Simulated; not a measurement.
# Zone-boundary phonon frequencies of 3C-SiC

Method: r²SCAN (PAW). References are measured values at room or unstated temperature, uncorrected, so that the deviations hold thermal and zero-point effects besides the level's error.

Values in cm⁻¹.

| solid | reference | r²SCAN | deviation (%) |
|---|---|---|---|
| 3C-SiC (L TA) | 266 | 272 | +2.3 |
| 3C-SiC (L LO) | 838† | 844 | +0.7 |
| 3C-SiC (L LA) | 610 | 622 | +2.0 |
| 3C-SiC (X TA) | 373† | 378 | +1.3 |
| 3C-SiC (L TO) | 766† | 770 | +0.5 |
| 3C-SiC (X TO) | 761† | 764 | +0.4 |
| 3C-SiC (X LA) | 640† | 644 | +0.6 |
| 3C-SiC (X LO) | 829 | 834 | +0.6 |

Over these 8 values the mean deviation is +1.1 %, the mean absolute deviation 1.1 % (median 0.7 %), and the worst case 3C-SiC (L TA) at +2.3 %; the value is too high in 8 of 8 cases.

† marks references with one source in our tables, § those from which another value on file, of any temperature, differs by over 15 %.

Differences are worked out from the printed values.

Each level is taken at its own relaxed cell. The program's density-functional and Hartree–Fock values are scalar-relativistic unless marked +SOC, with PAW data made under PBE.

All 8 values are modes of one solid, so they don't show how r²SCAN does for carbides as a class. Rock-salt NbC, for one, has reference values too but no r²SCAN values here.

References as tabulated in Wang et al. (1996), arXiv:mtrl-th/9510002.
